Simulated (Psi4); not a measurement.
# C4H6 (1-butyne): wB97M-V/cc-pVDZ

What is the energy change on altering one bond length of C4H6 (1-butyne) at wB97M-V/cc-pVDZ? 

The results are computed with Psi4 1.11.

**Experimental background.**

From NIST CCCBDB, for the gas: dipole moment 0.78 D.

How close the calculation comes is told below.

## 1. Starting point

C4H6 has 10 atoms, charge 0, and is taken as a singlet. As SMILES, `C#CCC`. The coordinates come from a PBE0-D4/def2-TZVP relaxation.

Bond lengths: C1–C2 1.201 Å, C2–C3 1.453 Å, C3–C4 1.526 Å, C1–H5 1.064 Å, C3–H6 1.095 Å, C3–H7 1.095 Å, C4–H8 1.092 Å, C4–H9 1.091 Å, C4–H10 1.091 Å. Some angles: C1–C2–C3 178.8°, C2–C3–C4 112.8°, C2–C1–H5 179.7°, C2–C3–H6 108.8°, C2–C3–H7 108.8°, C4–C3–H6 110.0°, C4–C3–H7 110.0°, C3–C4–H8 110.4°, C3–C4–H9 110.8°, C3–C4–H10 110.8°.

## 2. A single-point energy at wB97M-V/cc-pVDZ

c4h6.xyz

```xyz
10
C4H6
C     -0.710750     1.680210    -1.381330
C     -0.058400     0.889370    -0.756470
C      0.705410    -0.079680     0.011620
C     -0.176980    -0.989860     0.861700
H     -1.283760     2.383410    -1.937480
H      1.308110    -0.680710    -0.677310
H      1.415170     0.455960     0.650710
H      0.435830    -1.700320     1.420050
H     -0.763300    -0.406590     1.573470
H     -0.871330    -1.551790     0.235040
```

run_ase.py

```python
import numpy as np
from ase.calculators.psi4 import Psi4
from ase.io import read

a = read('c4h6.xyz')
calc = Psi4(atoms=a, method='wb97m-v', basis='cc-pVDZ', memory='2200MB', num_threads=1, charge=0, multiplicity=1, label='calc', reference='rks')
calc.psi4.set_options({'puream': True, 'e_convergence': 1e-09, 'd_convergence': 1e-08, 'scf_type': 'pk', 'dft_radial_points': 99, 'dft_spherical_points': 590})
a.calc = calc

print(f'energy: {a.get_potential_energy():.6f} eV')
```

Started as:

```console
$ python run_ase.py
```

calc.dat:

```text
[...]
  Running in c1 symmetry.
[...]
  Nuclear repulsion =  103.209979251937085
[...]
  Multiplicity = 1
[...]
  Nalpha       = 15
  Nbeta        = 15
[...]
    Number of basis functions: 86
[...]
   @RKS iter   1:  -155.72565263355878   -6.74734e-01   5.96029e-03 ADIIS/DIIS
[...]
   @RKS iter  12:  -155.88380409070859   -1.19087e-11   5.57571e-09 DIIS
[...]
    Orbital Energies [Eh]
    ---------------------
    Doubly Occupied:
       1A    -10.379786     2A    -10.355265     3A    -10.353588
       4A    -10.343200     5A     -0.924232     6A     -0.844595
       7A     -0.756849     8A     -0.629149     9A     -0.571756
      10A     -0.565184    11A     -0.502446    12A     -0.469481
      13A     -0.461586    14A     -0.360863    15A     -0.359180
[...]
  @RKS Final Energy:  -155.88380409070859
   => Energetics <=
    Nuclear Repulsion Energy =            103.2099792519370851
    One-Electron Energy =                -412.1608414667553006
    Two-Electron Energy =                 169.4857263335723587
    DFT Exchange-Correlation Energy =     -16.5373712457134836
    Empirical Dispersion Energy =           0.0000000000000000
    VV10 Nonlocal Energy =                  0.1187030362507650
    Total Energy =                       -155.8838040907085940
[...]
 Multipole Moments:
 ------------------------------------------------------------------------------------
     Multipole            Electronic (a.u.)      Nuclear  (a.u.)        Total (a.u.)
 ------------------------------------------------------------------------------------
 L = 1.  Multiply by 2.5417464519 to convert [e a0] to [Debye]
 Dipole X            :         -0.3779721            0.5010480            0.1230760
 Dipole Y            :          2.9173611           -3.1222669           -0.2049058
 Dipole Z            :         -2.4665820            2.6319592            0.1653772
 Magnitude           :                                                    0.2906608
[...]
```

The script printed:

```text
energy: -4241.814368 eV
```

Wall time 3 min (1 thread of Intel Xeon Platinum 8488C (Sapphire Rapids), shared host); peak memory 1.5 GiB.

## 3. The distorted shape

input.dat

```
memory 2.2 GB

molecule {
  0 1
  C     -1.201024     2.248608    -1.828034
  C     -0.548674     1.457768    -1.203174
  C      0.215136     0.488718    -0.435084
  C     -0.667254    -0.421462     0.414996
  H     -1.774034     2.951808    -2.384184
  H      0.817836    -0.112312    -1.124014
  H      0.924896     1.024358     0.204006
  H      0.435830    -1.700320     1.420050
  H     -1.253574     0.161808     1.126766
  H     -1.361604    -0.983392    -0.211664
  symmetry c1
  no_reorient
  no_com
}

set {
  reference            rks
  puream               true
  e_convergence        1e-09
  d_convergence        1e-08
  scf_type             pk
  dft_radial_points    99
  dft_spherical_points 590
}

E, wfn = energy('wb97m-v/cc-pVDZ', return_wfn=True)
print_variables()
```

Started as:

```console
$ psi4 -n 1 input.dat output.dat
```

output.dat:

```text
[...]
  Running in c1 symmetry.
[...]
  Nuclear repulsion =  101.001368518188016
[...]
  Multiplicity = 1
[...]
  Nalpha       = 15
  Nbeta        = 15
[...]
    Number of basis functions: 86
[...]
   @RKS iter   1:  -155.53310445144669   -7.78691e-01   6.46512e-03 DIIS/ADIIS
[...]
   @RKS iter  12:  -155.75560735807119   -1.40972e-11   6.20400e-09 DIIS
[...]
    Orbital Energies [Eh]
    ---------------------
    Doubly Occupied:
       1A    -10.414171     2A    -10.391120     3A    -10.365417
       4A    -10.355152     5A     -0.933047     6A     -0.850193
       7A     -0.750538     8A     -0.638502     9A     -0.576409
      10A     -0.570308    11A     -0.508564    12A     -0.474895
      13A     -0.384350    14A     -0.369098    15A     -0.359521
[...]
  @RKS Final Energy:  -155.75560735807119
   => Energetics <=
    Nuclear Repulsion Energy =            101.0013685181880163
    One-Electron Energy =                -407.4371266399519413
    Two-Electron Energy =                 166.9643404227315671
    DFT Exchange-Correlation Energy =     -16.4028278801591654
    Empirical Dispersion Energy =           0.0000000000000000
    VV10 Nonlocal Energy =                  0.1186382211203168
    Total Energy =                       -155.7556073580711882
[...]
 Multipole Moments:
 ------------------------------------------------------------------------------------
     Multipole            Electronic (a.u.)      Nuclear  (a.u.)        Total (a.u.)
 ------------------------------------------------------------------------------------
 L = 1.  Multiply by 2.5417464519 to convert [e a0] to [Debye]
 Dipole X            :         29.0510565          -29.1424984           -0.0914419
 Dipole Y            :        -45.1547965           45.3227038            0.1679073
 Dipole Z            :         36.2915571          -36.4279028           -0.1363457
 Magnitude           :                                                    0.2348289
[...]
```

Wall time 3 min (1 thread of Intel Xeon Platinum 8488C (Sapphire Rapids), shared host); peak memory 1.4 GiB.

## 4. What came out

Level: wB97M-V/cc-pVDZ.

| quantity | value |
| --- | --- |
| first shape: total energy | -155.88380 Eh |
| first shape: dipole moment | 0.74 D |
| first shape: HOMO energy | -9.77 eV |
| first shape: LUMO energy | 3.38 eV |
| first shape: HOMO–LUMO gap | 13.16 eV |
| distorted shape: total energy | -155.75561 Eh |
| distorted shape: dipole moment | 0.60 D |
| distorted shape: HOMO energy | -9.78 eV |
| distorted shape: LUMO energy | 0.36 eV |
| distorted shape: HOMO–LUMO gap | 10.14 eV |
| energy change with the C4–H8 bond stretched from 1.092 to 1.965 Å | 3.488 eV |

What this shows: With the C4–H8 bond stretched from 1.092 to 1.965 Å the energy rises by 3.49 eV (80 kcal/mol). The first shape isn't relaxed at this level, so the change isn't measured from a minimum. A restricted reference can't describe the breaking bond well at this length. Experiment gives 0.78 D for the dipole moment (NIST CCCBDB), so the computed value is 0.04 D (5 %) too low.
